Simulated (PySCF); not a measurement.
**NO+ (nitrosonium) at B2PLYP/aug-cc-pVTZ**

What is the vertical singlet–triplet gap of NO+ (nitrosonium) at B2PLYP/aug-cc-pVTZ? Input form: a Python script.

Program for the calculation: PySCF 2.14.0.

2 further runs of the same task are left out: 2 set aside as unsound or not needed. Runs told in other sessions of the task aren't counted.

### Step 1. Starting point

NO+: 2 atoms, total charge +1, spin state singlet. As SMILES, `N#[O+]`. Geometry: the measured bond length.

Bond lengths: N1–O2 1.063 Å.

### Step 2. The energy at B2PLYP/aug-cc-pVTZ

File job.py:

```python
from pyscf import gto, dft, mp

mol = gto.Mole()
mol.atom = '''
N    0.000000   0.000000   0.000000
O    0.000000   0.000000   1.063220
'''
mol.charge = 1
mol.basis = 'aug-cc-pvtz'
mol.verbose = 3
mol.max_memory = 1860
mol.build()

myscf = dft.RKS(mol, xc='0.53*HF + 0.47*B88, 0.73*LYP')
myscf.grids.level = 5
myscf.conv_tol = 1e-10
myscf.kernel()
if not myscf.converged:
    myscf = myscf.newton().run(myscf.mo_coeff, myscf.mo_occ)

pt = mp.MP2(myscf, frozen=2).run()
e_tot = myscf.e_tot + 0.27 * pt.e_corr
print('PT2 part  %.8f' % (0.27 * pt.e_corr))
print('Final energy', e_tot)
```

Started as:

```
$ OMP_NUM_THREADS=1 python job.py
```

Log:

```text
converged SCF energy = -129.381923832088
E(RMP2) = -129.892659172595  E_corr = -0.51073534050697
E(SCS-RMP2) = -129.879824022442  E_corr = -0.49790019035427
PT2 part  -0.13789854
Final energy -129.51982237402447
```

Run time: 4.5 s. Hardware: 1 thread of Arm Neoverse V2, shared host; peak memory 0.42 GiB.

### Step 3. The triplet

File geometry.xyz:

```xyz
2

N      0.000000     0.000000     0.000000
O      0.000000     0.000000     1.063220
```

File run.py:

```python
from pyscf import gto, dft, mp

mol = gto.Mole()
mol.atom = 'geometry.xyz'
mol.charge = 1
mol.verbose = 4
mol.basis = 'aug-cc-pvtz'
mol.spin = 2
mol.max_memory = 1860
mol.build()

calc0 = dft.UKS(mol, xc='0.53*HF + 0.47*B88, 0.73*LYP')
calc0.grids.level = 5
calc0.conv_tol = 1e-10
calc0.kernel()
if not calc0.converged:
    calc0 = calc0.newton().run(calc0.mo_coeff, calc0.mo_occ)

pt = mp.MP2(calc0, frozen=2).run()
energy = calc0.e_tot + 0.27 * pt.e_corr
print('PT2 part  %.8f' % (0.27 * pt.e_corr))
print('Final energy', energy)
```

Started as:

```
$ OMP_NUM_THREADS=1 python run.py
```

Log:

```text
PySCF version 2.14.0

[INPUT] num. atoms = 2
[INPUT] num. electrons = 14
[INPUT] charge = 1
[INPUT] spin (= nelec alpha-beta = 2S) = 2
[INPUT] symmetry False subgroup None
[INPUT] Mole.unit = angstrom
[INPUT] Symbol           X                Y                Z      unit          X                Y                Z       unit  Magmom
[INPUT]  1 N      0.000000000000   0.000000000000   0.000000000000 AA    0.000000000000   0.000000000000   0.000000000000 Bohr   0.0
[INPUT]  2 O      0.000000000000   0.000000000000   1.063220000000 AA    0.000000000000   0.000000000000   2.009194610160 Bohr   0.0

nuclear repulsion = 27.8718645355806
number of shells = 26
number of NR pGTOs = 116
number of NR cGTOs = 92
basis = aug-cc-pvtz
ecp = {}

******** <class 'pyscf.dft.uks.UKS'> ********
method = UKS
initial guess = minao
damping factor = 0
level_shift factor = 0
DIIS = <class 'pyscf.scf.diis.CDIIS'>
diis_start_cycle = 1
diis_space = 8
diis_damp = 0
SCF conv_tol = 1e-10
SCF conv_tol_grad = None
SCF max_cycles = 50
direct_scf = True
direct_scf_tol = 1e-13
number electrons alpha = 8  beta = 6
XC library pyscf.dft.libxc version 7.0.0
    S. Lehtola, C. Steigemann, M. J.T. Oliveira, and M. A.L. Marques.,  SoftwareX 7, 1–5 (2018)
XC functionals = 0.53*HF + 0.47*B88, 0.73*LYP
    A. D. Becke.,  Phys. Rev. A 38, 3098 (1988)
    C. Lee, W. Yang, and R. G. Parr.,  Phys. Rev. B 37, 785 (1988)
    B. Miehlich, A. Savin, H. Stoll, and H. Preuss.,  Chem. Phys. Lett. 157, 200 (1989)
radial grids:
    Treutler-Ahlrichs [JCP 102, 346 (1995); DOI:10.1063/1.469408] (M4) radial grids

becke partition: Becke, JCP 88, 2547 (1988); DOI:10.1063/1.454033
pruning grids: <function nwchem_prune>
grids dens level: 5
symmetrized grids: False
atomic radii adjust function: <function treutler_atomic_radii_adjust>
small_rho_cutoff = 0
Set gradient conv threshold to 1e-05
tot grids = 85096
init E= -130.136379264266

[... the frontier-level lines of each cycle are left out ...]



cycle= 1 E= -128.948805591728  delta_E= 1.19  |g|= 0.553  |ddm|= 1.08


cycle= 2 E= -128.907767368667  delta_E= 0.041  |g|= 0.763  |ddm|= 0.694
cycle= 3 E= -129.092943484725  delta_E= -0.185  |g|= 0.212  |ddm|= 0.339
cycle= 4 E= -129.106999013177  delta_E= -0.0141  |g|= 0.0275  |ddm|= 0.0796
cycle= 5 E= -129.108702884656  delta_E= -0.0017  |g|= 0.0169  |ddm|= 0.0477
cycle= 6 E= -129.109658183351  delta_E= -0.000955  |g|= 0.00982  |ddm|= 0.0388
cycle= 7 E= -129.110109782633  delta_E= -0.000452  |g|= 0.00456  |ddm|= 0.0378
cycle= 8 E= -129.110169708417  delta_E= -5.99e-05  |g|= 0.00268  |ddm|= 0.00796
cycle= 9 E= -129.110207824395  delta_E= -3.81e-05  |g|= 0.000879  |ddm|= 0.0109
cycle= 10 E= -129.110210186917  delta_E= -2.36e-06  |g|= 0.000104  |ddm|= 0.00273
cycle= 11 E= -129.110210211881  delta_E= -2.5e-08  |g|= 3.25e-05  |ddm|= 0.000242
cycle= 12 E= -129.110210214191  delta_E= -2.31e-09  |g|= 1.38e-05  |ddm|= 6.25e-05
cycle= 13 E= -129.110210214586  delta_E= -3.96e-10  |g|= 5.29e-06  |ddm|= 2.29e-05
cycle= 14 E= -129.110210214624  delta_E= -3.72e-11  |g|= 8.22e-07  |ddm|= 7.77e-06
Extra cycle  E= -129.110210214624  delta_E= -3.98e-13  |g|= 3.47e-07  |ddm|= 8.34e-07
converged SCF energy = -129.110210214624  <S^2> = 2.0327468  2S+1 = 3.0217524

******** <class 'pyscf.mp.ump2.UMP2'> ********
nocc = (np.int64(6), np.int64(4)), nmo = (90, 90)
frozen orbitals 2
E(UMP2) = -129.555313707121  E_corr = -0.44510349249735
E(SCS-UMP2) = -129.538452976693  E_corr = -0.428242762069038
E_corr(same-spin) = -0.122170879532056
E_corr(oppo-spin) = -0.322932612965294
PT2 part  -0.12017794
Final energy -129.2303881575982
```

Wall time 12 s (1 thread of Arm Neoverse V2, shared host); peak memory 0.43 GiB.

### Step 4. What came out

At B2PLYP/aug-cc-pVTZ, 2 core orbitals frozen:

| quantity | value |
| --- | --- |
| singlet: total energy | -129.51982 Eh |
| singlet: HOMO energy (SCF part's orbitals) | -27.51 eV |
| singlet: LUMO energy (SCF part's orbitals) | -11.05 eV |
| singlet: HOMO–LUMO gap (SCF part's orbitals) | 16.46 eV |
| triplet: total energy | -129.23039 Eh |
| triplet: HOMO energy (SCF part's orbitals) (highest over α and β) | -19.63 eV |
| triplet: LUMO energy (SCF part's orbitals) (lowest over α and β) | -18.05 eV |
| triplet: ⟨S²⟩ | 2.033 |
| vertical energy of the triplet above the singlet | 7.876 eV |

**Reading.** At this shape the triplet lies 7.88 eV (760 kJ/mol) above the singlet.
